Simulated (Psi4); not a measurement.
# C5H6 (2-methyl-1-buten-3-yne) at SVWN5/def2-SVP

What is the vertical ionisation energy of C5H6 (2-methyl-1-buten-3-yne) at SVWN5/def2-SVP? 

The results are computed with Psi4 1.11.

2 further runs of the same task are left out: 2 set aside as unsound or not needed.

**Measured values to compare with.**

From NIST CCCBDB, for the gas: dipole moment 0.51 D.

The results are compared with them further down.

## (1) The molecule

C5H6: 11 atoms, total charge 0, spin state singlet. SMILES: `C#CC(=C)C`. Geometry: relaxed at PBE0-D4/def2-TZVP.

Bond lengths: C1–C2 1.203 Å, C2–C3 1.426 Å, C3–C4 1.335 Å, C3–C5 1.500 Å, C1–H6 1.064 Å, C4–H7 1.084 Å, C4–H8 1.082 Å, C5–H9 1.093 Å, C5–H10 1.093 Å, C5–H11 1.090 Å. Some angles: C1–C2–C3 177.6°, C2–C3–C4 120.8°, C2–C3–C5 116.1°, C4–C3–C5 123.1°, C2–C1–H6 179.2°, C3–C4–H7 120.7°, C3–C4–H8 121.4°, C3–C5–H9 110.6°, C3–C5–H10 110.6°, C3–C5–H11 110.8°.

## (2) Energy and gradient at SVWN5/def2-SVP

calc.inp

```
memory 1600 MB

molecule system {
  0 1
  C     -1.345100     1.765600     1.023600
  C     -0.786700     0.836000     0.502900
  C     -0.073000    -0.237900    -0.105500
  C     -0.718400    -1.309500    -0.570900
  C      1.416500    -0.080200    -0.182900
  H     -1.852900     2.580700     1.482100
  H     -0.174900    -2.125300    -1.033200
  H     -1.795300    -1.393800    -0.500600
  H      1.842600     0.040200     0.816500
  H      1.678700     0.815000    -0.752400
  H      1.874100    -0.947800    -0.659100
  symmetry c1
  no_reorient
  no_com
}

set globals {
  basis                def2-SVP
  puream               true
  e_convergence        1e-09
  d_convergence        1e-08
  scf_type             pk
  dft_radial_points    99
  dft_spherical_points 590
}

e, wfn = gradient('scf', dft_functional={"name": "SVWN5", "x_functionals": {"LDA_X": {}}, "c_functionals": {"LDA_C_VWN": {}}}, return_wfn=True)
print_variables()
```

Run with:

```sh
$ psi4 calc.inp calc.out -n 1
```

calc.out:

```text
[...]
  Running in c1 symmetry.
[...]
  Nuclear repulsion =  143.477209785200586
[...]
  Multiplicity = 1
[...]
  Nalpha       = 18
  Nbeta        = 18
[...]
    Number of basis functions: 100
[...]
   @RKS iter   1:  -191.51751845637796   -8.11362e-03   9.65826e-03 DIIS/ADIIS
[...]
   @RKS iter  13:  -192.08558841876396   -1.25056e-12   2.34653e-09 DIIS
[...]
    Orbital Energies [Eh]
    ---------------------
    Doubly Occupied:
       1A     -9.817238     2A     -9.790636     3A     -9.787785
       4A     -9.787026     5A     -9.786959     6A     -0.739623
       7A     -0.653625     8A     -0.619641     9A     -0.540908
      10A     -0.462030    11A     -0.433084    12A     -0.399577
      13A     -0.382314    14A     -0.343969    15A     -0.327470
      16A     -0.289604    17A     -0.250270    18A     -0.220433
[...]
  @RKS Final Energy:  -192.08558841876396
   => Energetics <=
    Nuclear Repulsion Energy =            143.4772097852005857
    One-Electron Energy =                -543.1374663409285404
    Two-Electron Energy =                 234.9431926329319822
    DFT Exchange-Correlation Energy =     -27.3685244959679679
    Empirical Dispersion Energy =           0.0000000000000000
    VV10 Nonlocal Energy =                  0.0000000000000000
    Total Energy =                       -192.0855884187639617
[...]
 Multipole Moments:
 ------------------------------------------------------------------------------------
     Multipole            Electronic (a.u.)      Nuclear  (a.u.)        Total (a.u.)
 ------------------------------------------------------------------------------------
 L = 1.  Multiply by 2.5417464519 to convert [e a0] to [Debye]
 Dipole X            :         14.3148066          -14.1122857            0.2025208
 Dipole Y            :         -9.1317649            9.0952518           -0.0365131
 Dipole Z            :         -6.3824173            6.3428657           -0.0395515
 Magnitude           :                                                    0.2095524
[...]
  -Total Gradient:
     Atom            X                  Y                   Z
    ------   -----------------  -----------------  -----------------
       1        0.011280502974    -0.018802262330    -0.010526777267
       2       -0.020217255506     0.032119411337     0.018083031670
       3       -0.007442026504    -0.014260856025    -0.006308546908
       4        0.000607311415     0.001594302328     0.000728677280
       5        0.015306751474     0.002356580833    -0.000563731181
       6        0.007320491335    -0.011837049746    -0.006650417357
       7       -0.007340299379     0.010076720325     0.005772573589
       8        0.013628471335     0.000700907375    -0.001077634795
       9       -0.004787439594    -0.001662826206    -0.010722327976
      10       -0.003103652212    -0.009957501553     0.005921043530
      11       -0.005253439515     0.009672916723     0.005344332360
[...]
```

It took 19 s on 1 thread of Intel Xeon Platinum 8488C (Sapphire Rapids), shared host; peak memory 0.79 GiB.

## (3) The doublet cation: the energy at USVWN5/def2-SVP

input.inp

```
memory 1.6 GB

molecule {
  1 2
  C     -1.345100     1.765600     1.023600
  C     -0.786700     0.836000     0.502900
  C     -0.073000    -0.237900    -0.105500
  C     -0.718400    -1.309500    -0.570900
  C      1.416500    -0.080200    -0.182900
  H     -1.852900     2.580700     1.482100
  H     -0.174900    -2.125300    -1.033200
  H     -1.795300    -1.393800    -0.500600
  H      1.842600     0.040200     0.816500
  H      1.678700     0.815000    -0.752400
  H      1.874100    -0.947800    -0.659100
  symmetry c1
}

set {
  basis                def2-SVP
  reference            uks
  puream               true
  e_convergence        1e-09
  d_convergence        1e-08
  scf_type             pk
  dft_radial_points    99
  dft_spherical_points 590
  maxiter              200
}

e, wfn = energy('scf', dft_functional={"name": "SVWN5", "x_functionals": {"LDA_X": {}}, "c_functionals": {"LDA_C_VWN": {}}}, return_wfn=True)
print_variables()
```

Run with:

```sh
$ psi4 input.inp input.out -n 1
```

input.out:

```text
[...]
  Running in c1 symmetry.
[...]
  Nuclear repulsion =  143.477209785200586
[...]
  Multiplicity = 2
[...]
  Nalpha       = 18
  Nbeta        = 17
[...]
    Number of basis functions: 100
[...]
   @UKS iter   1:  -191.38225889027876    1.27146e-01   7.93184e-03 DIIS/ADIIS
[...]
   @UKS iter  16:  -191.74849506413389   -2.70006e-12   3.59942e-09 DIIS
[...]
   @S^2 Observed:                7.528969963E-01
[...]
    Orbital Energies [Eh]
    ---------------------
    Alpha Occupied:
       1A    -10.078010     2A    -10.057850     3A    -10.050937
       4A    -10.041109     5A     -9.987632     6A     -0.990894
       7A     -0.910161     8A     -0.845114     9A     -0.779270
      10A     -0.692159    11A     -0.669521    12A     -0.633044
      13A     -0.601943    14A     -0.559851    15A     -0.543266
      16A     -0.528363    17A     -0.490087    18A     -0.480365
    Alpha Virtual:
      19A     -0.314527    20A     -0.225743    21A     -0.176149
      22A     -0.126317    23A     -0.112503    24A     -0.094947
      25A     -0.086671    26A     -0.048830    27A     -0.046589
[...]
  @UKS Final Energy:  -191.74849506413389
   => Energetics <=
    Nuclear Repulsion Energy =            143.4772097852005857
    One-Electron Energy =                -534.6533432075225392
    Two-Electron Energy =                 226.4834248448441372
    DFT Exchange-Correlation Energy =     -27.0557864866560536
    Empirical Dispersion Energy =           0.0000000000000000
    VV10 Nonlocal Energy =                  0.0000000000000000
    Total Energy =                       -191.7484950641338912
[...]
 Multipole Moments:
 ------------------------------------------------------------------------------------
     Multipole            Electronic (a.u.)      Nuclear  (a.u.)        Total (a.u.)
 ------------------------------------------------------------------------------------
 L = 1.  Multiply by 2.5417464519 to convert [e a0] to [Debye]
 Dipole X            :         -3.1134406            2.8788299           -0.2346107
 Dipole Y            :          1.7911878           -1.8734358           -0.0822480
 Dipole Z            :          1.2158700           -1.2326114           -0.0167414
 Magnitude           :                                                    0.2491730
[...]
```

Run time: 27 s. Hardware: 1 thread of Intel Xeon Platinum 8488C (Sapphire Rapids), shared host; peak memory 0.79 GiB.

## (4) Results

At SVWN5/def2-SVP:

```
                                          quantity          value
                        singlet C5H6: total energy  -192.08559 Eh
                       singlet C5H6: dipole moment         0.53 D
                         singlet C5H6: HOMO energy       -6.00 eV
                         singlet C5H6: LUMO energy       -1.69 eV
                       singlet C5H6: HOMO–LUMO gap        4.30 eV
            singlet C5H6: largest force on an atom     2.162 eV/Å
                      doublet cation: total energy  -191.74850 Eh
doublet cation: HOMO energy (highest over α and β)      -13.07 eV
 doublet cation: LUMO energy (lowest over α and β)      -12.33 eV
                              doublet cation: ⟨S²⟩          0.753
vertical ionisation energy (to the doublet cation)       9.173 eV
```

What this shows: Removing an electron at fixed nuclei costs 9.17 eV (885 kJ/mol). The largest force (singlet C5H6) is 2.16 eV/Å: the shape isn't a stationary point for this species at this level. The negative HOMO energy of the first species, 6.00 eV, lies 3.17 eV below that difference. At SVWN5/def2-SVP: The measured dipole moment is 0.51 D (NIST CCCBDB); the computed value is 0.02 D (4 %) too high.
